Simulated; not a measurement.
# BH₂ (doublet): PBE, BLYP, r2SCAN, B97M-V, PBE0, B3LYP, wB97M-V, B2PLYP over vertical spin and charge gaps, def2-QZVPP

How well do these functionals follow the top wave-function level for BH₂ (doublet) over vertical spin and charge gaps?

Method: def2-QZVPP, all electrons in the functionals, frozen cores in the correlation of double hybrids and RPA; program: unnamed code, Gaussian basis.

To be run: PBE, BLYP, r2SCAN, B97M-V, PBE0, B3LYP, wB97M-V, B2PLYP, at charge 0, doublet; charge 0, quartet; charge 1, singlet; charge 1, triplet.

2 further runs of the same task are left out: 2 set aside as unsound or not needed.

### 1 What is computed

The geometry is a PBE0/def2-TZVP stationary point (not a proven minimum).

3 atoms, charge 0, spin multiplicity 2.

Atoms are counted from 1 here; the program's logs count them from 0.

Bond lengths: B1–H2 1.191 Å, B1–H3 1.191 Å. Angles: H2–B1–H3 129.4°.

No dispersion term is added; B97M-V, wB97M-V hold VV10 nonlocal correlation. B3LYP takes the VWN-RPA correlation.

The geometry shown and the zero of energy belong to the point charge 0, doublet. The yardstick, UCCSD(T), and other wave-function levels (R restricted, U unrestricted, valence and pair active spaces) come from earlier runs.

### 2 PBE, charge 0, doublet

Contents of in.yaml:

```yaml
crystal:
  periodic: [false, false, false]
  atoms:
    - {symbol: B, position_ang: [0.000000, -0.080006, 0.000000]}
    - {symbol: H, position_ang: [0.000000, 0.429067, -1.077008]}
    - {symbol: H, position_ang: [0.000000, 0.429067, 1.077008]}
basis:
  gaussian: {orbitals: "def2-QZVPP.json"}
magnetization: {spin_polarized: true, initial_magnetization: 1}
hamiltonian: {xc: {name: PBE}}
output: {orbitals: {seedname: orbitals}}
```

Command:

```console
$ dft run in.yaml --threads 1 --pin off --events-out ev --progress --plain --max-ram 2393MiB
```

What it wrote, cut to the lines that bear on the results:

```text
Functional definition: PBE
  name "PBE"
  cite "Perdew, Burke & Ernzerhof, Phys. Rev. Lett. 77, 3865 (1996) doi:10.1103/PhysRevLett.77.3865"
  parent pbe
[...]
325 factors; their error is unknown
[...]
mean field -704.38008874 eV, -25.8854908152 hartree, gradient 2.1e-5 eV, S^2 0.751797; 4 other end points of the search recorded, 0 dependent functions left out
reference -704.38013280 eV, -25.8854924345 hartree; 4, 3 occupied and 113, 114 virtual orbitals, 325 factors
Total energy: -704.38013280 eV, -25.8854924345 hartree
```

It took 1.1 s on 1 thread of Intel Xeon 6975P-C, shared host.

From the report: ⟨S²⟩ of the determinant 0.752 (pure doublet: 0.75).

### 3 PBE, charge 0, quartet

in.yaml: that of step 2 with these lines changed.

```diff
@@ -8,3 +8,3 @@
   gaussian: {orbitals: "def2-QZVPP.json"}
-magnetization: {spin_polarized: true, initial_magnetization: 1}
+magnetization: {spin_polarized: true, initial_magnetization: 3}
 hamiltonian: {xc: {name: PBE}}
```

Launched as before.

What it wrote, cut to the lines that bear on the results:

```text
Functional definition: PBE
  name "PBE"
  cite "Perdew, Burke & Ernzerhof, Phys. Rev. Lett. 77, 3865 (1996) doi:10.1103/PhysRevLett.77.3865"
  parent pbe
[...]
325 factors; their error is unknown
[...]
mean field -699.34758647 eV, -25.7005497679 hartree, gradient 1.1e-5 eV, S^2 3.751201; 0 other end points of the search recorded, 0 dependent functions left out
reference -699.34763340 eV, -25.7005514925 hartree; 5, 2 occupied and 112, 115 virtual orbitals, 325 factors
Total energy: -699.34763340 eV, -25.7005514925 hartree
```

It took 0.66 s on 1 thread of Intel Xeon 6975P-C, shared host.

From the report: ⟨S²⟩ of the determinant 3.751 (pure quartet: 3.75).

From charge 0, doublet: +116.1 kcal/mol.

### 4 PBE, charge 1, singlet

in.yaml: that of step 3 with these lines changed.

```diff
@@ -8,3 +8,3 @@
   gaussian: {orbitals: "def2-QZVPP.json"}
-magnetization: {spin_polarized: true, initial_magnetization: 3}
+total_charge: 1
 hamiltonian: {xc: {name: PBE}}
```

Launched as before.

What it wrote, cut to the lines that bear on the results:

```text
Functional definition: PBE
  name "PBE"
  cite "Perdew, Burke & Ernzerhof, Phys. Rev. Lett. 77, 3865 (1996) doi:10.1103/PhysRevLett.77.3865"
  parent pbe
[...]
325 factors; their error is unknown
[...]
mean field -695.15764293 eV, -25.5465721829 hartree, gradient 4.8e-5 eV, S^2 0.000000; 0 other end points of the search recorded, 0 dependent functions left out
reference -695.15767018 eV, -25.5465731842 hartree; 3, 3 occupied and 114, 114 virtual orbitals, 325 factors
Total energy: -695.15767018 eV, -25.5465731842 hartree
```

It took 0.3 s on 1 thread of Intel Xeon 6975P-C, shared host.

From charge 0, doublet: +212.7 kcal/mol.

### 5 PBE, charge 1, triplet

in.yaml: that of step 4 with these lines changed.

```diff
@@ -9,2 +9,3 @@
 total_charge: 1
+magnetization: {spin_polarized: true, initial_magnetization: 2}
 hamiltonian: {xc: {name: PBE}}
```

Same command.

What it wrote, cut to the lines that bear on the results:

```text
Functional definition: PBE
  name "PBE"
  cite "Perdew, Burke & Ernzerhof, Phys. Rev. Lett. 77, 3865 (1996) doi:10.1103/PhysRevLett.77.3865"
  parent pbe
[...]
325 factors; their error is unknown
[...]
mean field -690.94011247 eV, -25.3915807972 hartree, gradient 3.9e-6 eV, S^2 2.002897; 4 other end points of the search recorded, 0 dependent functions left out
reference -690.94014816 eV, -25.3915821088 hartree; 4, 2 occupied and 113, 115 virtual orbitals, 325 factors
Total energy: -690.94014816 eV, -25.3915821088 hartree
```

It took 1.1 s on 1 thread of Intel Xeon 6975P-C, shared host.

From the report: ⟨S²⟩ of the determinant 2.003 (pure triplet: 2.00).

From charge 0, doublet: +309.9 kcal/mol.

### 6 BLYP, charge 0, doublet

Contents of in.yaml:

```yaml
crystal:
  periodic: [false, false, false]
  atoms:
    - {symbol: B, position_ang: [0.000000, -0.080006, 0.000000]}
    - {symbol: H, position_ang: [0.000000, 0.429067, -1.077008]}
    - {symbol: H, position_ang: [0.000000, 0.429067, 1.077008]}
basis:
  gaussian: {orbitals: "def2-QZVPP.json"}
magnetization: {spin_polarized: true, initial_magnetization: 1}
hamiltonian: {xc: {name: BLYP}}
```

The command is unchanged.

What it wrote, cut to the lines that bear on the results:

```text
Functional definition: BLYP
  name "BLYP"
  cite "Becke, Phys. Rev. A 38, 3098 (1988) doi:10.1103/PhysRevA.38.3098"
  cite "Lee, Yang & Parr, Phys. Rev. B 37, 785 (1988) doi:10.1103/PhysRevB.37.785"
[...]
325 factors; their error is unknown
[...]
mean field -705.41193750 eV, -25.9234105578 hartree, gradient 2.1e-5 eV, S^2 0.751407; 4 other end points of the search recorded, 0 dependent functions left out
reference -705.41221040 eV, -25.9234205866 hartree; 4, 3 occupied and 113, 114 virtual orbitals, 325 factors
Total energy: -705.41221040 eV, -25.9234205866 hartree
```

Wall time 1.4 s (1 thread of Intel Xeon 6975P-C, shared host).

From the report: ⟨S²⟩ of the determinant 0.751 (pure doublet: 0.75).

### 7 BLYP, charge 0, quartet

in.yaml: that of step 6 with these lines changed.

```diff
@@ -8,3 +8,3 @@
   gaussian: {orbitals: "def2-QZVPP.json"}
-magnetization: {spin_polarized: true, initial_magnetization: 1}
+magnetization: {spin_polarized: true, initial_magnetization: 3}
 hamiltonian: {xc: {name: BLYP}}
```

Launched as before.

What it wrote, cut to the lines that bear on the results:

```text
Functional definition: BLYP
  name "BLYP"
  cite "Becke, Phys. Rev. A 38, 3098 (1988) doi:10.1103/PhysRevA.38.3098"
  cite "Lee, Yang & Parr, Phys. Rev. B 37, 785 (1988) doi:10.1103/PhysRevB.37.785"
[...]
325 factors; their error is unknown
[...]
mean field -700.10867147 eV, -25.7285191260 hartree, gradient 1.4e-6 eV, S^2 3.751847; 0 other end points of the search recorded, 0 dependent functions left out
reference -700.10894090 eV, -25.7285290274 hartree; 5, 2 occupied and 112, 115 virtual orbitals, 325 factors
Total energy: -700.10894090 eV, -25.7285290274 hartree
```

Run time: 0.63 s. Hardware: 1 thread of Intel Xeon 6975P-C, shared host.

From the report: ⟨S²⟩ of the determinant 3.752 (pure quartet: 3.75).

From charge 0, doublet: +122.3 kcal/mol.

### 8 BLYP, charge 1, singlet

in.yaml: that of step 7 with these lines changed.

```diff
@@ -8,3 +8,3 @@
   gaussian: {orbitals: "def2-QZVPP.json"}
-magnetization: {spin_polarized: true, initial_magnetization: 3}
+total_charge: 1
 hamiltonian: {xc: {name: BLYP}}
```

Same command.

What it wrote, cut to the lines that bear on the results:

```text
Functional definition: BLYP
  name "BLYP"
  cite "Becke, Phys. Rev. A 38, 3098 (1988) doi:10.1103/PhysRevA.38.3098"
  cite "Lee, Yang & Parr, Phys. Rev. B 37, 785 (1988) doi:10.1103/PhysRevB.37.785"
[...]
325 factors; their error is unknown
[...]
mean field -696.32906993 eV, -25.5896213311 hartree, gradient 7.3e-6 eV, S^2 0.000000; 0 other end points of the search recorded, 0 dependent functions left out
reference -696.32928187 eV, -25.5896291199 hartree; 3, 3 occupied and 114, 114 virtual orbitals, 325 factors
Total energy: -696.32928187 eV, -25.5896291199 hartree
```

Run time: 0.39 s. Hardware: 1 thread of Intel Xeon 6975P-C, shared host.

From charge 0, doublet: +209.5 kcal/mol.

### 9 BLYP, charge 1, triplet

in.yaml: that of step 8 with these lines changed.

```diff
@@ -9,2 +9,3 @@
 total_charge: 1
+magnetization: {spin_polarized: true, initial_magnetization: 2}
 hamiltonian: {xc: {name: BLYP}}
```

Same command.

What it wrote, cut to the lines that bear on the results:

```text
Functional definition: BLYP
  name "BLYP"
  cite "Becke, Phys. Rev. A 38, 3098 (1988) doi:10.1103/PhysRevA.38.3098"
  cite "Lee, Yang & Parr, Phys. Rev. B 37, 785 (1988) doi:10.1103/PhysRevB.37.785"
[...]
325 factors; their error is unknown
[...]
mean field -692.00001033 eV, -25.4305313250 hartree, gradient 5.6e-6 eV, S^2 2.003304; 4 other end points of the search recorded, 0 dependent functions left out
reference -692.00023830 eV, -25.4305397030 hartree; 4, 2 occupied and 113, 115 virtual orbitals, 325 factors
Total energy: -692.00023830 eV, -25.4305397030 hartree
```

Run time: 1.4 s. Hardware: 1 thread of Intel Xeon 6975P-C, shared host.

From the report: ⟨S²⟩ of the determinant 2.003 (pure triplet: 2.00).

From charge 0, doublet: +309.3 kcal/mol.

### 10 r2SCAN, charge 0, doublet

in.yaml: that of step 9 with these lines changed.

```diff
@@ -8,4 +8,3 @@
   gaussian: {orbitals: "def2-QZVPP.json"}
-total_charge: 1
-magnetization: {spin_polarized: true, initial_magnetization: 2}
-hamiltonian: {xc: {name: BLYP}}
+magnetization: {spin_polarized: true, initial_magnetization: 1}
+hamiltonian: {xc: {name: r2SCAN}}
```

The command is unchanged.

What it wrote, cut to the lines that bear on the results:

```text
Functional definition: r2SCAN
  name "r2SCAN"
  cite "Furness, Kaplan, Ning, Perdew & Sun, J. Phys. Chem. Lett. 11, 8208 (2020) doi:10.1021/acs.jpclett.0c02405"
  cite "Furness, Kaplan, Ning, Perdew & Sun, J. Phys. Chem. Lett. 11, 9248 (2020) doi:10.1021/acs.jpclett.0c03077"
  parent r2scan
[...]
325 factors; their error is unknown
[...]
mean field -705.28634567 eV, -25.9187951431 hartree, gradient 5.5e-5 eV, S^2 0.753394; 1 other end points of the search recorded, 0 dependent functions left out
reference -705.28636326 eV, -25.9187957895 hartree; 4, 3 occupied and 113, 114 virtual orbitals, 325 factors
Total energy: -705.28636326 eV, -25.9187957895 hartree
```

It took 1.3 s on 1 thread of Intel Xeon 6975P-C, shared host.

From the report: ⟨S²⟩ of the determinant 0.753 (pure doublet: 0.75).

### 11 r2SCAN, charge 0, quartet

in.yaml: that of step 10 with these lines changed.

```diff
@@ -8,3 +8,3 @@
   gaussian: {orbitals: "def2-QZVPP.json"}
-magnetization: {spin_polarized: true, initial_magnetization: 1}
+magnetization: {spin_polarized: true, initial_magnetization: 3}
 hamiltonian: {xc: {name: r2SCAN}}
```

The command is unchanged.

What it wrote, cut to the lines that bear on the results:

```text
Functional definition: r2SCAN
  name "r2SCAN"
  cite "Furness, Kaplan, Ning, Perdew & Sun, J. Phys. Chem. Lett. 11, 8208 (2020) doi:10.1021/acs.jpclett.0c02405"
  cite "Furness, Kaplan, Ning, Perdew & Sun, J. Phys. Chem. Lett. 11, 9248 (2020) doi:10.1021/acs.jpclett.0c03077"
  parent r2scan
[...]
325 factors; their error is unknown
[...]
mean field -700.24509679 eV, -25.7335326640 hartree, gradient 4.5e-5 eV, S^2 3.752701; 0 other end points of the search recorded, 0 dependent functions left out
reference -700.24511628 eV, -25.7335333802 hartree; 5, 2 occupied and 112, 115 virtual orbitals, 325 factors
Total energy: -700.24511628 eV, -25.7335333802 hartree
```

Wall time 1.1 s (1 thread of Intel Xeon 6975P-C, shared host).

From the report: ⟨S²⟩ of the determinant 3.753 (pure quartet: 3.75).

From charge 0, doublet: +116.3 kcal/mol.

### 12 r2SCAN, charge 1, singlet

in.yaml: that of step 11 with these lines changed.

```diff
@@ -8,3 +8,3 @@
   gaussian: {orbitals: "def2-QZVPP.json"}
-magnetization: {spin_polarized: true, initial_magnetization: 3}
+total_charge: 1
 hamiltonian: {xc: {name: r2SCAN}}
```

The command is unchanged.

What it wrote, cut to the lines that bear on the results:

```text
Functional definition: r2SCAN
  name "r2SCAN"
  cite "Furness, Kaplan, Ning, Perdew & Sun, J. Phys. Chem. Lett. 11, 8208 (2020) doi:10.1021/acs.jpclett.0c02405"
  cite "Furness, Kaplan, Ning, Perdew & Sun, J. Phys. Chem. Lett. 11, 9248 (2020) doi:10.1021/acs.jpclett.0c03077"
  parent r2scan
[...]
325 factors; their error is unknown
[...]
mean field -695.95156300 eV, -25.5757482073 hartree, gradient 1.8e-5 eV, S^2 0.000000; 0 other end points of the search recorded, 0 dependent functions left out
reference -695.95157108 eV, -25.5757485042 hartree; 3, 3 occupied and 114, 114 virtual orbitals, 325 factors
Total energy: -695.95157108 eV, -25.5757485042 hartree
```

It took 0.57 s on 1 thread of Intel Xeon 6975P-C, shared host.

From charge 0, doublet: +215.3 kcal/mol.

### 13 r2SCAN, charge 1, triplet

in.yaml: that of step 12 with these lines changed.

```diff
@@ -9,2 +9,3 @@
 total_charge: 1
+magnetization: {spin_polarized: true, initial_magnetization: 2}
 hamiltonian: {xc: {name: r2SCAN}}
```

Same command.

What it wrote, cut to the lines that bear on the results:

```text
Functional definition: r2SCAN
  name "r2SCAN"
  cite "Furness, Kaplan, Ning, Perdew & Sun, J. Phys. Chem. Lett. 11, 8208 (2020) doi:10.1021/acs.jpclett.0c02405"
  cite "Furness, Kaplan, Ning, Perdew & Sun, J. Phys. Chem. Lett. 11, 9248 (2020) doi:10.1021/acs.jpclett.0c03077"
  parent r2scan
[...]
325 factors; their error is unknown
[...]
mean field -691.85216651 eV, -25.4250981652 hartree, gradient 1.8e-5 eV, S^2 2.006650; 1 other end points of the search recorded, 0 dependent functions left out
reference -691.85217785 eV, -25.4250985818 hartree; 4, 2 occupied and 113, 115 virtual orbitals, 325 factors
Total energy: -691.85217785 eV, -25.4250985818 hartree
```

Wall time 1.2 s (1 thread of Intel Xeon 6975P-C, shared host).

From the report: ⟨S²⟩ of the determinant 2.007 (pure triplet: 2.00).

From charge 0, doublet: +309.8 kcal/mol.

### 14 B97M-V, charge 0, doublet

in.yaml: that of step 13 with these lines changed.

```diff
@@ -8,4 +8,3 @@
   gaussian: {orbitals: "def2-QZVPP.json"}
-total_charge: 1
-magnetization: {spin_polarized: true, initial_magnetization: 2}
-hamiltonian: {xc: {name: r2SCAN}}
+magnetization: {spin_polarized: true, initial_magnetization: 1}
+hamiltonian: {xc: {name: B97M-V}}
```

Launched as before.

What it wrote, cut to the lines that bear on the results:

```text
Functional definition: B97M-V
  name "B97M-V"
  cite "Mardirossian & Head-Gordon, J. Chem. Phys. 142, 074111 (2015) doi:10.1063/1.4907719"
  cite "Becke, J. Chem. Phys. 107, 8554 (1997) doi:10.1063/1.475007"
  cite "Vydrov & Van Voorhis, J. Chem. Phys. 133, 244103 (2010) doi:10.1063/1.3521275"
  # Of w^i u^j: cxij and so on, Table III.
[...]
  gx(w, u) = cx00 + cx01*u + cx02*u^2 + (cx10 + cx11*u)*w
[...]
  gos(w, u) = cos00 + cos01*u + cos03*u^3 + cos10*w + cos32*w^3*u^2
[...]
      + integral(e_c_pw_mod_opposite_spin*gos(b97_w_opposite, b97_u_opposite)) + vv10(b, c)
325 factors; their error is unknown
[...]
mean field -706.03715304 eV, -25.9463868051 hartree, gradient 5.2e-5 eV, S^2 0.752604; 4 other end points of the search recorded, 0 dependent functions left out
reference -706.03721703 eV, -25.9463891566 hartree; 4, 3 occupied and 113, 114 virtual orbitals, 325 factors
Total energy: -706.03721703 eV, -25.9463891566 hartree
```

Run time: 3.7 s. Hardware: 1 thread of Intel Xeon 6975P-C, shared host.

From the report: ⟨S²⟩ of the determinant 0.753 (pure doublet: 0.75).

### 15 B97M-V, charge 0, quartet

in.yaml: that of step 14 with these lines changed.

```diff
@@ -8,3 +8,3 @@
   gaussian: {orbitals: "def2-QZVPP.json"}
-magnetization: {spin_polarized: true, initial_magnetization: 1}
+magnetization: {spin_polarized: true, initial_magnetization: 3}
 hamiltonian: {xc: {name: B97M-V}}
```

The command is unchanged.

What it wrote, cut to the lines that bear on the results:

```text
Functional definition: B97M-V
  name "B97M-V"
  cite "Mardirossian & Head-Gordon, J. Chem. Phys. 142, 074111 (2015) doi:10.1063/1.4907719"
  cite "Becke, J. Chem. Phys. 107, 8554 (1997) doi:10.1063/1.475007"
  cite "Vydrov & Van Voorhis, J. Chem. Phys. 133, 244103 (2010) doi:10.1063/1.3521275"
  # Of w^i u^j: cxij and so on, Table III.
[...]
  gx(w, u) = cx00 + cx01*u + cx02*u^2 + (cx10 + cx11*u)*w
[...]
  gos(w, u) = cos00 + cos01*u + cos03*u^3 + cos10*w + cos32*w^3*u^2
[...]
      + integral(e_c_pw_mod_opposite_spin*gos(b97_w_opposite, b97_u_opposite)) + vv10(b, c)
325 factors; their error is unknown
[...]
mean field -700.71522520 eV, -25.7508095641 hartree, gradient 4.9e-5 eV, S^2 3.753066; 0 other end points of the search recorded, 0 dependent functions left out
reference -700.71529036 eV, -25.7508119588 hartree; 5, 2 occupied and 112, 115 virtual orbitals, 325 factors
Total energy: -700.71529036 eV, -25.7508119588 hartree
```

Wall time 1.7 s (1 thread of Intel Xeon 6975P-C, shared host).

From the report: ⟨S²⟩ of the determinant 3.753 (pure quartet: 3.75).

From charge 0, doublet: +122.7 kcal/mol.

### 16 B97M-V, charge 1, singlet

in.yaml: that of step 15 with these lines changed.

```diff
@@ -8,3 +8,3 @@
   gaussian: {orbitals: "def2-QZVPP.json"}
-magnetization: {spin_polarized: true, initial_magnetization: 3}
+total_charge: 1
 hamiltonian: {xc: {name: B97M-V}}
```

The command is unchanged.

What it wrote, cut to the lines that bear on the results:

```text
Functional definition: B97M-V
  name "B97M-V"
  cite "Mardirossian & Head-Gordon, J. Chem. Phys. 142, 074111 (2015) doi:10.1063/1.4907719"
  cite "Becke, J. Chem. Phys. 107, 8554 (1997) doi:10.1063/1.475007"
  cite "Vydrov & Van Voorhis, J. Chem. Phys. 133, 244103 (2010) doi:10.1063/1.3521275"
  # Of w^i u^j: cxij and so on, Table III.
[...]
  gx(w, u) = cx00 + cx01*u + cx02*u^2 + (cx10 + cx11*u)*w
[...]
  gos(w, u) = cos00 + cos01*u + cos03*u^3 + cos10*w + cos32*w^3*u^2
[...]
      + integral(e_c_pw_mod_opposite_spin*gos(b97_w_opposite, b97_u_opposite)) + vv10(b, c)
325 factors; their error is unknown
[...]
mean field -696.86211410 eV, -25.6092103432 hartree, gradient 7.1e-6 eV, S^2 0.000000; 0 other end points of the search recorded, 0 dependent functions left out
reference -696.86215170 eV, -25.6092117248 hartree; 3, 3 occupied and 114, 114 virtual orbitals, 325 factors
Total energy: -696.86215170 eV, -25.6092117248 hartree
```

Wall time 1.3 s (1 thread of Intel Xeon 6975P-C, shared host).

From charge 0, doublet: +211.6 kcal/mol.

### 17 B97M-V, charge 1, triplet

in.yaml: that of step 16 with these lines changed.

```diff
@@ -9,2 +9,3 @@
 total_charge: 1
+magnetization: {spin_polarized: true, initial_magnetization: 2}
 hamiltonian: {xc: {name: B97M-V}}
```

Same command.

What it wrote, cut to the lines that bear on the results:

```text
Functional definition: B97M-V
  name "B97M-V"
  cite "Mardirossian & Head-Gordon, J. Chem. Phys. 142, 074111 (2015) doi:10.1063/1.4907719"
  cite "Becke, J. Chem. Phys. 107, 8554 (1997) doi:10.1063/1.475007"
  cite "Vydrov & Van Voorhis, J. Chem. Phys. 133, 244103 (2010) doi:10.1063/1.3521275"
  # Of w^i u^j: cxij and so on, Table III.
[...]
  gx(w, u) = cx00 + cx01*u + cx02*u^2 + (cx10 + cx11*u)*w
[...]
  gos(w, u) = cos00 + cos01*u + cos03*u^3 + cos10*w + cos32*w^3*u^2
[...]
      + integral(e_c_pw_mod_opposite_spin*gos(b97_w_opposite, b97_u_opposite)) + vv10(b, c)
325 factors; their error is unknown
[...]
mean field -692.34703319 eV, -25.4432841802 hartree, gradient 4.6e-5 eV, S^2 2.002821; 4 other end points of the search recorded, 0 dependent functions left out
reference -692.34708416 eV, -25.4432860533 hartree; 4, 2 occupied and 113, 115 virtual orbitals, 325 factors
Total energy: -692.34708416 eV, -25.4432860533 hartree
```

It took 4.3 s on 1 thread of Intel Xeon 6975P-C, shared host.

From the report: ⟨S²⟩ of the determinant 2.003 (pure triplet: 2.00).

From charge 0, doublet: +315.7 kcal/mol.

### 18 PBE0, charge 0, doublet

in.yaml: that of step 17 with these lines changed.

```diff
@@ -8,4 +8,4 @@
   gaussian: {orbitals: "def2-QZVPP.json"}
-total_charge: 1
-magnetization: {spin_polarized: true, initial_magnetization: 2}
-hamiltonian: {xc: {name: B97M-V}}
+magnetization: {spin_polarized: true, initial_magnetization: 1}
+hamiltonian: {xc: {name: PBE0}}
+output: {orbitals: {seedname: orbitals}}
```

Launched as before.

What it wrote, cut to the lines that bear on the results:

```text
Functional definition: PBE0
  name "PBE0"
  cite "Adamo & Barone, J. Chem. Phys. 110, 6158 (1999) doi:10.1063/1.478522"
  cite "Perdew, Burke & Ernzerhof, Phys. Rev. Lett. 77, 3865 (1996) doi:10.1103/PhysRevLett.77.3865"
  parent pbe
[...]
325 factors; their error is unknown
[...]
mean field -704.68495922 eV, -25.8966945986 hartree, gradient 5.9e-5 eV, S^2 0.752013; 1 other end points of the search recorded, 0 dependent functions left out
reference -704.68499200 eV, -25.8966958034 hartree; 4, 3 occupied and 113, 114 virtual orbitals, 325 factors
Total energy: -704.68499200 eV, -25.8966958034 hartree
```

Run time: 0.75 s. Hardware: 1 thread of Intel Xeon 6975P-C, shared host.

From the report: ⟨S²⟩ of the determinant 0.752 (pure doublet: 0.75).

(Continued in part 2 of 2.)
